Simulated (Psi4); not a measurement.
# U-wB97M-V/def2-TZVPPD run of NO (nitric oxide)

Aim: the vertical ionisation energy of NO (nitric oxide) at U-wB97M-V/def2-TZVPPD, from 2 runs. 

Program for the calculation: Psi4 1.11.

4 further runs of the same task are left out: 3 that didn't finish, 1 set aside as unsound or not needed.

**What was measured.**

NIST CCCBDB quotes, for the gas: dipole moment 0.15 D.

The runs below are set against these values where they give the same quantity.

### Step 1. The system as given

The species is NO (2 atoms), meant as a doublet with charge 0. As SMILES, `[N]=O`. Geometry: relaxed at PBE0-D4/def2-TZVP.

Bond lengths: N1–O2 1.140 Å.

### Step 2. The energy at U-wB97M-V/def2-TZVPPD

no.xyz

```xyz
2
NO
N     -0.483620     0.177030    -0.243990
O      0.483620    -0.177030     0.243990
```

job.py

```python
import psi4

psi4.set_memory('2200 MB')
psi4.set_num_threads(1)
psi4.set_output_file('no.out', False)

with open('no.xyz') as f:
    atoms = ''.join(f.readlines()[2:])
m = psi4.geometry('0 2\n' + atoms + 'symmetry c1\nno_reorient\nno_com')

options = {'basis': 'def2-TZVPPD', 'reference': 'uks', 'puream': True, 'e_convergence': 1e-09, 'd_convergence': 1e-08, 'scf_type': 'pk', 'dft_radial_points': 99, 'dft_spherical_points': 590, 'maxiter': 100}
psi4.set_options(options)

e, wfn = psi4.energy("wb97m-v", return_wfn=True)
print(f'wb97m-v energy: {e:.10f} Eh')
```

Command:

```console
python job.py
```

no.out:

```text
[...]
  Running in c1 symmetry.
[...]
  Nuclear repulsion =   26.000310596404553
[...]
  Multiplicity = 2
[...]
  Nalpha       = 8
  Nbeta        = 7
[...]
    Number of basis functions: 77
[...]
   @UKS iter   1:  -129.90026349047818   -5.46401e-01   2.64932e-03 ADIIS/DIIS
[...]
   @UKS iter  12:  -129.91690816357584   -7.27596e-12   3.63043e-09 DIIS
[...]
   @S^2 Observed:                7.526671688E-01
[...]
    Orbital Energies [Eh]
    ---------------------
    Alpha Occupied:
       1A    -19.474051     2A    -14.644794     3A     -1.387127
       4A     -0.810363     5A     -0.654707     6A     -0.626153
       7A     -0.602082     8A     -0.314617
    Alpha Virtual:
       9A     -0.002530    10A      0.078206    11A      0.093656
      12A      0.096254    13A      0.102384    14A      0.175853
      15A      0.337523    16A      0.338453    17A      0.366697
      18A      0.367687    19A      0.386587    20A      0.439834
      21A      0.488653    22A      0.490294    23A      0.492164
      24A      0.521321    25A      0.522053    26A      0.537201
[...]
  @UKS Final Energy:  -129.91690816357584
   => Energetics <=
    Nuclear Repulsion Energy =             26.0003105964045531
    One-Electron Energy =                -228.3067204314567675
    Two-Electron Energy =                  83.4908966814173112
    DFT Exchange-Correlation Energy =     -11.1647107814566198
    Empirical Dispersion Energy =           0.0000000000000000
    VV10 Nonlocal Energy =                  0.0633157715157174
    Total Energy =                       -129.9169081635758403
[...]
 Multipole Moments:
 ------------------------------------------------------------------------------------
     Multipole            Electronic (a.u.)      Nuclear  (a.u.)        Total (a.u.)
 ------------------------------------------------------------------------------------
 L = 1.  Multiply by 2.5417464519 to convert [e a0] to [Debye]
 Dipole X            :         -0.8663026            0.9139093            0.0476068
 Dipole Y            :          0.3171117           -0.3345382           -0.0174265
 Dipole Z            :         -0.4370563            0.4610743            0.0240180
 Magnitude           :                                                    0.0560977
[...]
```

On the terminal:

```text
wb97m-v energy: -129.9169081636 Eh
```

It took 49 s on 1 thread of Intel Xeon at 2.50GHz (Skylake/Cascade Lake), shared host; peak memory 0.91 GiB.

### Step 3. The singlet cation at the same level

no.inp

```
memory 2200 MB

molecule geom {
  1 1
  N     -0.483620     0.177030    -0.243990
  O      0.483620    -0.177030     0.243990
  symmetry c1
}

set {
  puream true
  e_convergence 1e-09
  d_convergence 1e-08
  scf_type pk
  dft_radial_points 99
  dft_spherical_points 590
}

energy_value, wavefunction = energy("wb97m-v/def2-TZVPPD", return_wfn=True)
```

Command:

```console
psi4 -n 1 no.inp no.out
```

no.out:

```text
[...]
  Running in c1 symmetry.
[...]
  Nuclear repulsion =   26.000310596404550
[...]
  Multiplicity = 1
[...]
  Nalpha       = 7
  Nbeta        = 7
[...]
    Number of basis functions: 77
[...]
   @RKS iter   1:  -129.51404004712785   -1.60177e-01   3.61991e-03 DIIS/ADIIS
[...]
   @RKS iter   9:  -129.55594515340422   -2.78533e-12   4.06139e-09 DIIS
[...]
    Orbital Energies [Eh]
    ---------------------
    Doubly Occupied:
       1A    -19.963962     2A    -15.160672     3A     -1.831866
       4A     -1.219240     5A     -1.047884     6A     -1.047884
       7A     -1.018561
[...]
  @RKS Final Energy:  -129.55594515340422
   => Energetics <=
    Nuclear Repulsion Energy =             26.0003105964045496
    One-Electron Energy =                -221.6650526822418783
    Two-Electron Energy =                  76.9547980756491086
    DFT Exchange-Correlation Energy =     -10.9060062910159914
    Empirical Dispersion Energy =           0.0000000000000000
    VV10 Nonlocal Energy =                  0.0600051477999860
    Total Energy =                       -129.5559451534042239
[...]
 Multipole Moments:
 ------------------------------------------------------------------------------------
     Multipole            Electronic (a.u.)      Nuclear  (a.u.)        Total (a.u.)
 ------------------------------------------------------------------------------------
 L = 1.  Multiply by 2.5417464519 to convert [e a0] to [Debye]
 Dipole X            :          0.0000000            0.0000000            0.0000000
 Dipole Y            :          0.0000000            0.0000000            0.0000000
 Dipole Z            :         -0.2356508            0.0043215           -0.2313292
 Magnitude           :                                                    0.2313292
[...]
```

Wall time 32 s (1 thread of Intel Xeon at 2.50GHz (Skylake/Cascade Lake), shared host); peak memory 0.91 GiB.

### Step 4. What came out

At U-wB97M-V/def2-TZVPPD:

| quantity | value |
| --- | --- |
| doublet NO: total energy | -129.91691 Eh |
| doublet NO: dipole moment | 0.14 D |
| doublet NO: HOMO energy (highest over α and β) | -8.56 eV |
| doublet NO: LUMO energy (lowest over α and β) | -0.07 eV |
| doublet NO: ⟨S²⟩ | 0.753 |
| singlet cation: total energy | -129.55595 Eh |
| singlet cation: HOMO energy | -27.72 eV |
| singlet cation: LUMO energy | -11.18 eV |
| singlet cation: HOMO–LUMO gap | 16.54 eV |
| vertical ionisation energy (to the singlet cation) | 9.822 eV |

In words: Removing an electron at fixed nuclei costs 9.82 eV (227 kcal/mol). At U-wB97M-V/def2-TZVPPD: The measured dipole moment is 0.15 D (NIST CCCBDB); the computed value is within 0.01 D.
